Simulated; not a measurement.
# BH3 (singlet): PBE, r2SCAN, PBE0, B3LYP, CAM-B3LYP, wB97M-V, B2PLYP over vertical spin and charge gaps and displaced geometries, cc-pVTZ, part 2 of 3

Gaussian basis; cc-pVTZ, all electrons in the functionals, frozen cores in the correlation of double hybrids and RPA. The steps go on from the part before.

## (16) PBE0, displaced geometry v2

File in.yaml:

```yaml
crystal:
  periodic: [false, false, false]
  atoms:
    - {symbol: B, position_ang: [0.018816, 0.006921, -0.002669]}
    - {symbol: H, position_ang: [1.047319, 0.029851, 0.008667]}
    - {symbol: H, position_ang: [-0.678731, 1.009084, -0.002093]}
    - {symbol: H, position_ang: [-0.570411, -1.113167, 0.022054]}
basis:
  gaussian: {orbitals: cc-pVTZ}
hamiltonian: {xc: {name: PBE0}}
output: {forces: true, orbitals: {seedname: orbitals}}
```

Started as:

```bash
$ dft run in.yaml --threads 1 --pin off --events-out ev --progress --plain --max-ram 2393MiB
```

Log, cut to the lines that bear on the results:

```text
Functional definition: PBE0
  name "PBE0"
  cite "Adamo & Barone, J. Chem. Phys. 110, 6158 (1999) doi:10.1063/1.478522"
  cite "Perdew, Burke & Ernzerhof, Phys. Rev. Lett. 77, 3865 (1996) doi:10.1103/PhysRevLett.77.3865"
  parent pbe
[...]
392 factors; their error is unknown
[...]
mean field -722.40243899 eV, -26.5477999709 hartree, gradient 3.3e-5 eV, S^2 0.000000; 0 other end points of the search recorded, 0 dependent functions left out
[...]
Total energy: -722.40246216 eV, -26.5478008224 hartree
Atom 0 at     0.018816     0.006921    -0.002669 Å, force    -7.034602    -1.039621     0.107485 eV/Å
Atom 1 at     1.047319     0.029851     0.008667 Å, force     5.969608     0.268684     0.009344 eV/Å
Atom 2 at    -0.678731     1.009084    -0.002093 Å, force     0.438506    -0.484945    -0.045827 eV/Å
Atom 3 at    -0.570411    -1.113167     0.022054 Å, force     0.626489     1.255882    -0.071001 eV/Å
Dipole moment:     0.053033     0.018184    -0.005607 e Å
```

Wall time 0.48 s (1 thread of Arm Neoverse V2, shared host).

From charge 0, singlet: +11.4 kcal/mol.

The fields below are evaluated on a grid from the run's orbitals.

Frontier orbitals at PBE0/cc-pVTZ, with the share of their density that lies nearest to each atom:

| orbital | energy (eV) | lies on |
| --- | --- | --- |
| HOMO | -9.54 | H4 48 %; H3 26 %; B1 21 % |
| LUMO | -1.93 | B1 54 %; H2, H3, H4 about 15 % each |

ELF in a plane through or near 4 of the atoms.

Values, 10 rows by 14 columns:
```
0.00 0.00 0.00 0.00 0.00 0.00 0.00 0.00 0.00 0.00 0.00 0.00 0.00 0.00
0.00 0.00 0.00 0.00 0.00 0.00 0.00 0.00 0.00 0.00 0.00 0.00 0.00 0.00
0.00 0.00 0.00 0.10 0.48 0.39 0.10 0.05 0.38 0.66 0.36 0.02 0.00 0.00
0.00 0.00 0.10 0.96 1.00 0.98 0.72 0.43 0.96 1.00 1.00 0.73 0.06 0.00
0.00 0.01 0.53 1.00 1.00 1.00 0.92 0.64 1.00 1.00 1.00 0.95 0.27 0.00
0.00 0.00 0.22 0.91 0.94 0.88 0.33 0.47 0.81 0.92 0.94 0.68 0.08 0.00
0.00 0.00 0.00 0.04 0.18 0.78 0.99 1.00 0.92 0.42 0.06 0.01 0.00 0.00
0.00 0.00 0.00 0.00 0.11 0.90 0.99 1.00 0.96 0.55 0.02 0.00 0.00 0.00
0.00 0.00 0.00 0.00 0.00 0.18 0.53 0.71 0.30 0.03 0.00 0.00 0.00 0.00
0.00 0.00 0.00 0.00 0.00 0.00 0.00 0.00 0.00 0.00 0.00 0.00 0.00 0.00
```
The map spans 7.3 Å across and 7.4 Å up, centred on the molecule. Atoms in the plane (x, y in Å): B1 (0.0, -0.1), H2 (0.0, -1.1), H3 (-1.1, 0.6), H4 (1.1, 0.6).

log10 of the density (e/Å³) in the same plane.

Ten even steps from '0' (-4.0) to '9' (1.3):
```
0000000000000000000000000000
0000000000000000000000000000
0000000000000000000000000000
0000001112222222222211000000
0000112233333333333322110000
0001123344444444444433211000
0012234455555555555544322100
0012234566666666666654322100
0012335667777777777665432100
0012234567777987777654332100
0012234566777997776554322100
0011233455667777665543321100
0001122345667887665432211000
0000112334566776654332110000
0000011233455555544321000000
0000001123344444433211000000
0000000112223333222100000000
0000000001111111110000000000
0000000000000110000000000000
0000000000000000000000000000
```
The map spans 7.3 Å across and 7.4 Å up, centred on the molecule. Atoms in the plane (x, y in Å): B1 (0.0, -0.1), H2 (0.0, -1.1), H3 (-1.1, 0.6), H4 (1.1, 0.6).

On the surface of density 0.002 e/bohr³ the electrostatic potential runs from -0.35 to 2.02 V.

## (17) B3LYP, charge 0, singlet

File in.yaml:

```yaml
crystal:
  periodic: [false, false, false]
  atoms:
    - {symbol: B, position_ang: [0.000000, 0.000000, 0.000000]}
    - {symbol: H, position_ang: [1.193377, 0.014556, -0.000258]}
    - {symbol: H, position_ang: [-0.609294, 1.026213, -0.002837]}
    - {symbol: H, position_ang: [-0.584082, -1.040768, 0.003095]}
basis:
  gaussian: {orbitals: cc-pVTZ}
hamiltonian: {xc: {name: B3LYP}}
```

The command is unchanged.

Log, cut to the lines that bear on the results:

```text
Functional definition: B3LYP
  name "B3LYP"
  cite "Stephens, Devlin, Chabalowski & Frisch, J. Phys. Chem. 98, 11623 (1994) doi:10.1021/j100096a001"
  cite "Becke, Phys. Rev. A 38, 3098 (1988) doi:10.1103/PhysRevA.38.3098"
  cite "Lee, Yang & Parr, Phys. Rev. B 37, 785 (1988) doi:10.1103/PhysRevB.37.785"
  cite "Vosko, Wilk & Nusair, Can. J. Phys. 58, 1200 (1980) doi:10.1139/p80-159"
[...]
392 factors; their error is unknown
[...]
mean field -724.48061951 eV, -26.6241716964 hartree, gradient 2.0e-5 eV, S^2 0.000000; 0 other end points of the search recorded, 0 dependent functions left out
reference -724.48080847 eV, -26.6241786406 hartree; 4, 4 occupied and 68, 68 virtual orbitals, 392 factors
Total energy: -724.48080847 eV, -26.6241786406 hartree
```

Wall time 0.36 s (1 thread of Arm Neoverse V2, shared host).

## (18) B3LYP, charge 0, triplet

in.yaml: that of step 17 with these lines changed.

```diff
@@ -9,2 +9,3 @@
   gaussian: {orbitals: cc-pVTZ}
+magnetization: {spin_polarized: true, initial_magnetization: 2}
 hamiltonian: {xc: {name: B3LYP}}
```

Launched as before.

Log, cut to the lines that bear on the results:

```text
Functional definition: B3LYP
  name "B3LYP"
  cite "Stephens, Devlin, Chabalowski & Frisch, J. Phys. Chem. 98, 11623 (1994) doi:10.1021/j100096a001"
  cite "Becke, Phys. Rev. A 38, 3098 (1988) doi:10.1103/PhysRevA.38.3098"
  cite "Lee, Yang & Parr, Phys. Rev. B 37, 785 (1988) doi:10.1103/PhysRevB.37.785"
  cite "Vosko, Wilk & Nusair, Can. J. Phys. 58, 1200 (1980) doi:10.1139/p80-159"
[...]
392 factors; their error is unknown
[...]
mean field -719.22735796 eV, -26.4311178951 hartree, gradient 9.2e-6 eV, S^2 2.004186; 1 other end points of the search recorded, 0 dependent functions left out
reference -719.22756152 eV, -26.4311253758 hartree; 5, 3 occupied and 67, 69 virtual orbitals, 392 factors
Total energy: -719.22756152 eV, -26.4311253758 hartree
```

Run time: 1.8 s. Hardware: 1 thread of Arm Neoverse V2, shared host.

From the report: ⟨S²⟩ of the determinant 2.004 (pure triplet: 2.00).

From charge 0, singlet: +121.1 kcal/mol.

## (19) B3LYP, charge 1, doublet

in.yaml: that of step 18 with these lines changed.

```diff
@@ -9,3 +9,4 @@
   gaussian: {orbitals: cc-pVTZ}
-magnetization: {spin_polarized: true, initial_magnetization: 2}
+total_charge: 1
+magnetization: {spin_polarized: true, initial_magnetization: 1}
 hamiltonian: {xc: {name: B3LYP}}
```

The command is unchanged.

Log, cut to the lines that bear on the results:

```text
Functional definition: B3LYP
  name "B3LYP"
  cite "Stephens, Devlin, Chabalowski & Frisch, J. Phys. Chem. 98, 11623 (1994) doi:10.1021/j100096a001"
  cite "Becke, Phys. Rev. A 38, 3098 (1988) doi:10.1103/PhysRevA.38.3098"
  cite "Lee, Yang & Parr, Phys. Rev. B 37, 785 (1988) doi:10.1103/PhysRevB.37.785"
  cite "Vosko, Wilk & Nusair, Can. J. Phys. 58, 1200 (1980) doi:10.1139/p80-159"
[...]
392 factors; their error is unknown
[...]
mean field -711.35363385 eV, -26.1417638714 hartree, gradient 5.0e-6 eV, S^2 0.755448; 4 other end points of the search recorded, 0 dependent functions left out
reference -711.35380652 eV, -26.1417702168 hartree; 4, 3 occupied and 68, 69 virtual orbitals, 392 factors
Total energy: -711.35380652 eV, -26.1417702168 hartree
```

Run time: 3.1 s. Hardware: 1 thread of Arm Neoverse V2, shared host.

From the report: ⟨S²⟩ of the determinant 0.755 (pure doublet: 0.75).

From charge 0, singlet: +302.7 kcal/mol.

## (20) B3LYP, displaced geometry v1

File in.yaml:

```yaml
crystal:
  periodic: [false, false, false]
  atoms:
    - {symbol: B, position_ang: [0.000681, -0.000538, 0.006476]}
    - {symbol: H, position_ang: [1.193225, -0.002124, -0.004935]}
    - {symbol: H, position_ang: [-0.561482, 1.068843, -0.050128]}
    - {symbol: H, position_ang: [-0.639047, -1.060952, -0.014393]}
basis:
  gaussian: {orbitals: cc-pVTZ}
hamiltonian: {xc: {name: B3LYP}}
```

Launched as before.

Log, cut to the lines that bear on the results:

```text
Functional definition: B3LYP
  name "B3LYP"
  cite "Stephens, Devlin, Chabalowski & Frisch, J. Phys. Chem. 98, 11623 (1994) doi:10.1021/j100096a001"
  cite "Becke, Phys. Rev. A 38, 3098 (1988) doi:10.1103/PhysRevA.38.3098"
  cite "Lee, Yang & Parr, Phys. Rev. B 37, 785 (1988) doi:10.1103/PhysRevB.37.785"
  cite "Vosko, Wilk & Nusair, Can. J. Phys. 58, 1200 (1980) doi:10.1139/p80-159"
[...]
392 factors; their error is unknown
[...]
mean field -724.43936259 eV, -26.6226555324 hartree, gradient 2.3e-5 eV, S^2 0.000000; 0 other end points of the search recorded, 0 dependent functions left out
reference -724.43955159 eV, -26.6226624782 hartree; 4, 4 occupied and 68, 68 virtual orbitals, 392 factors
Total energy: -724.43955159 eV, -26.6226624782 hartree
```

It took 0.41 s on 1 thread of Arm Neoverse V2, shared host.

From charge 0, singlet: +1.0 kcal/mol.

## (21) B3LYP, displaced geometry v2

File in.yaml:

```yaml
crystal:
  periodic: [false, false, false]
  atoms:
    - {symbol: B, position_ang: [0.018816, 0.006921, -0.002669]}
    - {symbol: H, position_ang: [1.047319, 0.029851, 0.008667]}
    - {symbol: H, position_ang: [-0.678731, 1.009084, -0.002093]}
    - {symbol: H, position_ang: [-0.570411, -1.113167, 0.022054]}
basis:
  gaussian: {orbitals: cc-pVTZ}
hamiltonian: {xc: {name: B3LYP}}
```

Same command.

Log, cut to the lines that bear on the results:

```text
Functional definition: B3LYP
  name "B3LYP"
  cite "Stephens, Devlin, Chabalowski & Frisch, J. Phys. Chem. 98, 11623 (1994) doi:10.1021/j100096a001"
  cite "Becke, Phys. Rev. A 38, 3098 (1988) doi:10.1103/PhysRevA.38.3098"
  cite "Lee, Yang & Parr, Phys. Rev. B 37, 785 (1988) doi:10.1103/PhysRevB.37.785"
  cite "Vosko, Wilk & Nusair, Can. J. Phys. 58, 1200 (1980) doi:10.1139/p80-159"
[...]
392 factors; their error is unknown
[...]
mean field -724.00434161 eV, -26.6066688063 hartree, gradient 3.9e-5 eV, S^2 0.000000; 0 other end points of the search recorded, 0 dependent functions left out
reference -724.00453032 eV, -26.6066757412 hartree; 4, 4 occupied and 68, 68 virtual orbitals, 392 factors
Total energy: -724.00453032 eV, -26.6066757412 hartree
```

Wall time 0.39 s (1 thread of Arm Neoverse V2, shared host).

From charge 0, singlet: +11.0 kcal/mol.

## (22) CAM-B3LYP, charge 0, singlet

File in.yaml:

```yaml
crystal:
  periodic: [false, false, false]
  atoms:
    - {symbol: B, position_ang: [0.000000, 0.000000, 0.000000]}
    - {symbol: H, position_ang: [1.193377, 0.014556, -0.000258]}
    - {symbol: H, position_ang: [-0.609294, 1.026213, -0.002837]}
    - {symbol: H, position_ang: [-0.584082, -1.040768, 0.003095]}
basis:
  gaussian: {orbitals: cc-pVTZ}
hamiltonian: {xc: {name: CAM-B3LYP}}
```

Launched as before.

Log, cut to the lines that bear on the results:

```text
Functional definition: CAM-B3LYP
  name "CAM-B3LYP"
  cite "Yanai, Tew & Handy, Chem. Phys. Lett. 393, 51 (2004) doi:10.1016/j.cplett.2004.06.011"
  cite "Iikura, Tsuneda, Yanai & Hirao, J. Chem. Phys. 115, 3540 (2001) doi:10.1063/1.1383587"
  cite "Becke, Phys. Rev. A 38, 3098 (1988) doi:10.1103/PhysRevA.38.3098"
  cite "Lee, Yang & Parr, Phys. Rev. B 37, 785 (1988) doi:10.1103/PhysRevB.37.785"
[...]
  # Exact exchange under (alpha + beta erf(omega r))/r, Becke's under what is left of 1/r.
[...]
392 factors; their error is unknown
114 factors; integrals over basis functions are off by at most 2.0e-5 eV
[...]
mean field -723.60195881 eV, -26.5918815111 hartree, gradient 1.5e-5 eV, S^2 0.000000; 0 other end points of the search recorded, 0 dependent functions left out
reference -723.60205086 eV, -26.5918848941 hartree; 4, 4 occupied and 68, 68 virtual orbitals, 392 factors
Total energy: -723.60205086 eV, -26.5918848941 hartree
```

Run time: 0.42 s. Hardware: 1 thread of Arm Neoverse V2, shared host.

## (23) CAM-B3LYP, displaced geometry v2

File in.yaml:

```yaml
crystal:
  periodic: [false, false, false]
  atoms:
    - {symbol: B, position_ang: [0.018816, 0.006921, -0.002669]}
    - {symbol: H, position_ang: [1.047319, 0.029851, 0.008667]}
    - {symbol: H, position_ang: [-0.678731, 1.009084, -0.002093]}
    - {symbol: H, position_ang: [-0.570411, -1.113167, 0.022054]}
basis:
  gaussian: {orbitals: cc-pVTZ}
hamiltonian: {xc: {name: CAM-B3LYP}}
```

Launched as before.

Log, cut to the lines that bear on the results:

```text
Functional definition: CAM-B3LYP
  name "CAM-B3LYP"
  cite "Yanai, Tew & Handy, Chem. Phys. Lett. 393, 51 (2004) doi:10.1016/j.cplett.2004.06.011"
  cite "Iikura, Tsuneda, Yanai & Hirao, J. Chem. Phys. 115, 3540 (2001) doi:10.1063/1.1383587"
  cite "Becke, Phys. Rev. A 38, 3098 (1988) doi:10.1103/PhysRevA.38.3098"
  cite "Lee, Yang & Parr, Phys. Rev. B 37, 785 (1988) doi:10.1103/PhysRevB.37.785"
[...]
  # Exact exchange under (alpha + beta erf(omega r))/r, Becke's under what is left of 1/r.
[...]
392 factors; their error is unknown
114 factors; integrals over basis functions are off by at most 7.5e-6 eV
[...]
mean field -723.12309988 eV, -26.5742837700 hartree, gradient 3.0e-5 eV, S^2 0.000000; 0 other end points of the search recorded, 0 dependent functions left out
reference -723.12319176 eV, -26.5742871466 hartree; 4, 4 occupied and 68, 68 virtual orbitals, 392 factors
Total energy: -723.12319176 eV, -26.5742871466 hartree
```

Wall time 0.42 s (1 thread of Arm Neoverse V2, shared host).

From charge 0, singlet: +11.0 kcal/mol.

## (24) wB97M-V, charge 0, singlet

File in.yaml:

```yaml
crystal:
  periodic: [false, false, false]
  atoms:
    - {symbol: B, position_ang: [0.000000, 0.000000, 0.000000]}
    - {symbol: H, position_ang: [1.193377, 0.014556, -0.000258]}
    - {symbol: H, position_ang: [-0.609294, 1.026213, -0.002837]}
    - {symbol: H, position_ang: [-0.584082, -1.040768, 0.003095]}
basis:
  gaussian: {orbitals: cc-pVTZ}
hamiltonian: {xc: {name: wB97M-V}}
output: {forces: true, orbitals: {seedname: orbitals}}
```

The command is unchanged.

Log, cut to the lines that bear on the results:

```text
Functional definition: wB97M-V
  name "wB97M-V"
  cite "Mardirossian & Head-Gordon, J. Chem. Phys. 144, 214110 (2016) doi:10.1063/1.4952647"
  cite "Becke, J. Chem. Phys. 107, 8554 (1997) doi:10.1063/1.475007"
  cite "Vydrov & Van Voorhis, J. Chem. Phys. 133, 244103 (2010) doi:10.1063/1.3521275"
  # Of w^i u^j: cxij and so on, Table III.
[...]
  gx(w, u) = 1 - cx + cx01*u + cx10*w
[...]
Total energy: -723.37441693 eV, -26.5835195015 hartree
Atom 0 at     0.000000     0.000000     0.000000 Å, force    -0.000008    -0.000000     0.000000 eV/Å
Atom 1 at     1.193377     0.014556    -0.000258 Å, force    -0.184340    -0.002248     0.000040 eV/Å
Atom 2 at    -0.609294     1.026213    -0.002837 Å, force     0.094121    -0.158500     0.000438 eV/Å
Atom 3 at    -0.584082    -1.040768     0.003095 Å, force     0.090227     0.160748    -0.000478 eV/Å
Dipole moment:     0.000003     0.000000    -0.000000 e Å
```

Wall time 1.6 s (1 thread of Arm Neoverse V2, shared host).

## (25) wB97M-V, charge 0, triplet

in.yaml: that of step 24 with these lines changed.

```diff
@@ -9,3 +9,4 @@
   gaussian: {orbitals: cc-pVTZ}
+magnetization: {spin_polarized: true, initial_magnetization: 2}
 hamiltonian: {xc: {name: wB97M-V}}
-output: {forces: true, orbitals: {seedname: orbitals}}
+output: {orbitals: {seedname: orbitals}}
```

The command is unchanged.

Log, cut to the lines that bear on the results:

```text
Functional definition: wB97M-V
  name "wB97M-V"
  cite "Mardirossian & Head-Gordon, J. Chem. Phys. 144, 214110 (2016) doi:10.1063/1.4952647"
  cite "Becke, J. Chem. Phys. 107, 8554 (1997) doi:10.1063/1.475007"
  cite "Vydrov & Van Voorhis, J. Chem. Phys. 133, 244103 (2010) doi:10.1063/1.3521275"
  # Of w^i u^j: cxij and so on, Table III.
[...]
  gx(w, u) = 1 - cx + cx01*u + cx10*w
[...]
      + integral(e_c_pw_mod_opposite_spin*gos(b97_w_opposite, b97_u_opposite)) + vv10(b, c)
392 factors; their error is unknown
102 factors; integrals over basis functions are off by at most 1.9e-5 eV
[...]
mean field -717.94952166 eV, -26.3841582775 hartree, gradient 7.7e-6 eV, S^2 2.002730; 4 other end points of the search recorded, 0 dependent functions left out
reference -717.94955716 eV, -26.3841595820 hartree; 5, 3 occupied and 67, 69 virtual orbitals, 392 factors
Total energy: -717.94955716 eV, -26.3841595820 hartree
```

Wall time 10 s (1 thread of Arm Neoverse V2, shared host).

From the report: ⟨S²⟩ of the determinant 2.003 (pure triplet: 2.00).

From charge 0, singlet: +125.1 kcal/mol.

## (26) wB97M-V, charge 1, doublet

in.yaml: that of step 25 with these lines changed.

```diff
@@ -9,3 +9,4 @@
   gaussian: {orbitals: cc-pVTZ}
-magnetization: {spin_polarized: true, initial_magnetization: 2}
+total_charge: 1
+magnetization: {spin_polarized: true, initial_magnetization: 1}
 hamiltonian: {xc: {name: wB97M-V}}
```

Same command.

Log, cut to the lines that bear on the results:

```text
Functional definition: wB97M-V
  name "wB97M-V"
  cite "Mardirossian & Head-Gordon, J. Chem. Phys. 144, 214110 (2016) doi:10.1063/1.4952647"
  cite "Becke, J. Chem. Phys. 107, 8554 (1997) doi:10.1063/1.475007"
  cite "Vydrov & Van Voorhis, J. Chem. Phys. 133, 244103 (2010) doi:10.1063/1.3521275"
  # Of w^i u^j: cxij and so on, Table III.
[...]
  gx(w, u) = 1 - cx + cx01*u + cx10*w
[...]
      + integral(e_c_pw_mod_opposite_spin*gos(b97_w_opposite, b97_u_opposite)) + vv10(b, c)
392 factors; their error is unknown
102 factors; integrals over basis functions are off by at most 1.9e-5 eV
[...]
mean field -710.18838103 eV, -26.0989416197 hartree, gradient 1.6e-5 eV, S^2 0.753623; 4 other end points of the search recorded, 0 dependent functions left out
reference -710.18841609 eV, -26.0989429082 hartree; 4, 3 occupied and 68, 69 virtual orbitals, 392 factors
Total energy: -710.18841609 eV, -26.0989429082 hartree
```

It took 9 s on 1 thread of Arm Neoverse V2, shared host.

From the report: ⟨S²⟩ of the determinant 0.754 (pure doublet: 0.75).

From charge 0, singlet: +304.1 kcal/mol.

## (27) wB97M-V, displaced geometry v1

File in.yaml:

```yaml
crystal:
  periodic: [false, false, false]
  atoms:
    - {symbol: B, position_ang: [0.000681, -0.000538, 0.006476]}
    - {symbol: H, position_ang: [1.193225, -0.002124, -0.004935]}
    - {symbol: H, position_ang: [-0.561482, 1.068843, -0.050128]}
    - {symbol: H, position_ang: [-0.639047, -1.060952, -0.014393]}
basis:
  gaussian: {orbitals: cc-pVTZ}
hamiltonian: {xc: {name: wB97M-V}}
output: {orbitals: {seedname: orbitals}}
```

Launched as before.

Log, cut to the lines that bear on the results:

```text
Functional definition: wB97M-V
  name "wB97M-V"
  cite "Mardirossian & Head-Gordon, J. Chem. Phys. 144, 214110 (2016) doi:10.1063/1.4952647"
  cite "Becke, J. Chem. Phys. 107, 8554 (1997) doi:10.1063/1.475007"
  cite "Vydrov & Van Voorhis, J. Chem. Phys. 133, 244103 (2010) doi:10.1063/1.3521275"
  # Of w^i u^j: cxij and so on, Table III.
[...]
  gx(w, u) = 1 - cx + cx01*u + cx10*w
[...]
      + integral(e_c_pw_mod_opposite_spin*gos(b97_w_opposite, b97_u_opposite)) + vv10(b, c)
392 factors; their error is unknown
102 factors; integrals over basis functions are off by at most 2.0e-5 eV
[...]
mean field -723.32982595 eV, -26.5818808131 hartree, gradient 1.5e-5 eV, S^2 0.000000; 0 other end points of the search recorded, 0 dependent functions left out
reference -723.32986332 eV, -26.5818821863 hartree; 4, 4 occupied and 68, 68 virtual orbitals, 392 factors
Total energy: -723.32986332 eV, -26.5818821863 hartree
```

It took 1.3 s on 1 thread of Arm Neoverse V2, shared host.

From charge 0, singlet: +1.0 kcal/mol.

## (28) wB97M-V, displaced geometry v2

File in.yaml:

```yaml
crystal:
  periodic: [false, false, false]
  atoms:
    - {symbol: B, position_ang: [0.018816, 0.006921, -0.002669]}
    - {symbol: H, position_ang: [1.047319, 0.029851, 0.008667]}
    - {symbol: H, position_ang: [-0.678731, 1.009084, -0.002093]}
    - {symbol: H, position_ang: [-0.570411, -1.113167, 0.022054]}
basis:
  gaussian: {orbitals: cc-pVTZ}
hamiltonian: {xc: {name: wB97M-V}}
output: {forces: true, orbitals: {seedname: orbitals}}
```

The command is unchanged.

Log, cut to the lines that bear on the results:

```text
Functional definition: wB97M-V
  name "wB97M-V"
  cite "Mardirossian & Head-Gordon, J. Chem. Phys. 144, 214110 (2016) doi:10.1063/1.4952647"
  cite "Becke, J. Chem. Phys. 107, 8554 (1997) doi:10.1063/1.475007"
  cite "Vydrov & Van Voorhis, J. Chem. Phys. 133, 244103 (2010) doi:10.1063/1.3521275"
  # Of w^i u^j: cxij and so on, Table III.
[...]
  gx(w, u) = 1 - cx + cx01*u + cx10*w
[...]
Total energy: -722.89985750 eV, -26.5660797639 hartree
Atom 0 at     0.018816     0.006921    -0.002669 Å, force    -6.943064    -1.027385     0.112460 eV/Å
Atom 1 at     1.047319     0.029851     0.008667 Å, force     5.733325     0.263538     0.006823 eV/Å
Atom 2 at    -0.678731     1.009084    -0.002093 Å, force     0.523186    -0.607566    -0.045812 eV/Å
Atom 3 at    -0.570411    -1.113167     0.022054 Å, force     0.686553     1.371412    -0.073471 eV/Å
Dipole moment:     0.057572     0.019812    -0.005833 e Å
```

Run time: 1.6 s. Hardware: 1 thread of Arm Neoverse V2, shared host.

From charge 0, singlet: +10.9 kcal/mol.

## (29) B2PLYP, charge 0, singlet

File in.yaml:

```yaml
crystal:
  periodic: [false, false, false]
  atoms:
    - {symbol: B, position_ang: [0.000000, 0.000000, 0.000000]}
    - {symbol: H, position_ang: [1.193377, 0.014556, -0.000258]}
    - {symbol: H, position_ang: [-0.609294, 1.026213, -0.002837]}
    - {symbol: H, position_ang: [-0.584082, -1.040768, 0.003095]}
basis:
  gaussian: {orbitals: cc-pVTZ}
hamiltonian: {xc: {name: B2PLYP}}
correlation: {electrons: outside_noble_gas}
```

Same command.

Log, cut to the lines that bear on the results:

```text
Functional definition: B2PLYP
  name "B2PLYP"
  cite "Grimme, J. Chem. Phys. 124, 034108 (2006) doi:10.1063/1.2148954"
  cite "Becke, Phys. Rev. A 38, 3098 (1988) doi:10.1103/PhysRevA.38.3098"
  cite "Lee, Yang & Parr, Phys. Rev. B 37, 785 (1988) doi:10.1103/PhysRevB.37.785"
[...]
397 factors; integrals over basis functions are off by at most 1.4e-3 eV
[...]
mean field -722.28877610 eV, -26.5436229368 hartree, gradient 1.8e-6 eV, S^2 0.000000; 0 other end points of the search recorded, 0 dependent functions left out
1 core orbitals not correlated: weight in the atoms' cores, before any rotation towards them, 1.000 or more for the frozen orbitals, at most 0.000 for the correlated occupied ones
reference -722.28889565 eV, -26.5436273300 hartree; 3, 3 occupied and 68, 68 virtual orbitals, 397 factors
second order -3.71774872 eV of doubles, -0.00000000 eV of singles
Total energy: -723.29268780 eV, -26.5805160113 hartree
```

It took 0.6 s on 1 thread of Arm Neoverse V2, shared host.

[end of part 2 of 3]
